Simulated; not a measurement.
Property card for Cr

Cr:
```
CELL_PARAMETERS angstrom
      2.96175     0.00000     0.00000
      0.00000     2.96175     0.00000
      0.00000     0.00000     2.96175
ATOMIC_POSITIONS crystal
  Cr 0.00000 0.00000 0.00000
  Cr 0.50000 0.50000 0.50000
```
The run started spin-polarised and ended antiferromagnetic, with opposite moments on the corner and body-centre atoms.

Space group Im-3m (No. 229), bcc (W type); conventional cell a = b = c = 2.9618 Å, α = β = γ = 90.00°.

Method: DFT-r²SCAN with PAW potentials. Geometry: relaxed at this level of theory. Other levels are named where they apply.

Cell and energy:

```json
{
 "volume_per_atom": "12.99 Å³",
 "density": "6.65 g/cm³"
}
```

Electronic structure:

```json
{
 "electronic_character": "metallic (no gap)",
 "Density of states at the Fermi level": "0.10 states/eV per atom (mean over ±0.08 eV)"
}
```

Magnetism:

```json
{
  "magnetic_order": "antiferromagnetic",
  "net_moment": "0.00 μB per atom"
}
```

Mechanics:

```json
{
  "Bulk modulus (Birch–Murnaghan fit)": "108 GPa",
  "Pressure derivative B′": "4.9",
  "mechanical_stability": "stable (all eigenvalues of C positive)",
  "hill_bulk_and_shear_moduli": "104 and 120 GPa",
  "Young's modulus": "261 GPa",
  "Poisson's ratio": "0.08",
  "debye_temperature_from_the_elastic_constants": "588 K"
}
```

Measured values beside these (the calculation is for a static lattice, so differences also hold thermal and zero-point effects unless the basis says static lattice):

| quantity | measured | r²SCAN | basis and source |
|---|---|---|---|
| a (Å) | 2.877 | 2.962 | static lattice; 0 K; corrected for temperature and zero-point phonon effects; as given in H. Levämäki, M. P. J. Punkkinen, K. Kokko et al., Physical Review B (2014), arXiv:1402.3671 |
| B₀ (GPa) | 194 | 108 | static lattice; 0 K; corrected for temperature and zero-point phonon effects; sources disagree; as given in H. Levämäki, M. P. J. Punkkinen, K. Kokko et al., Physical Review B (2014), arXiv:1402.3671 |

The cell was relaxed with r²SCAN under the symmetry of its start, as lowered by the spin order. The final state is antiferromagnetic, chosen from 4 collinear starts compared on coarse meshes (ties went to the first, and starts can fall back to one state), not a proven ground state. Textbook magnetic order: a spin-density-wave antiferromagnet. Other orbital occupations within this spin state were not tried. For itinerant 3d metals, meta-GGAs of the SCAN family and hybrids are commonly reported to give too large moments. As this level gives no gap, shear constants depend on the k-mesh and smearing (Fermi–Dirac, 0.1 eV here). Point labels and valley counts follow the cell and symmetry of the run, lower than the named group.

Potentials: the earlier of the program's two PAW sets. The files were generated under PBE; for other functionals the program regenerates the frozen cores, and for LDA and PBEsol the local potential too.
